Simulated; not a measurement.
InAs (zinc blende, F-43m), the unnamed program at the PBEsol level (PAW), all energies at zero smearing, with the estimated change up to a 700 eV cutoff added, with one set of potentials and settings (totals compare only within such a set). Cell of 2 atoms (1 In, 1 As): -10338.898 eV.

```csv
element,reference phase,E (eV/atom)
In,"I4/mmm, 1 atoms in the cell",-5525.4724
As,"R-3m, 2 atoms in the cell",-4813.0298
```

Formation energy per atom, worked out: (-10338.898 − 1×(-5525.4724) − 1×(-4813.0298))/2 = -0.198 eV/atom (-19 kJ per mol of atoms), at 0 K, without zero-point energy or fitted corrections.

Measured, for comparison: ΔH_f (eV/atom) -0.31 [room temperature; 298 K; as given in Yubo Zhang, Daniil A. Kitchaev, Julia Yang et al., npj Computational Materials (2018), doi:10.1038/s41524-018-0065-z] against -0.20. The calculation is for a static lattice.

The PBEsol relaxation kept the symmetry of its start; phonons on a q-mesh show no instability. The references are the lowest solids computed at this level, not always the standard phases.

Potentials: the earlier of the program's two PAW sets. The files were generated under PBE; for other functionals the program regenerates the frozen cores, and for LDA and PBEsol the local potential too.
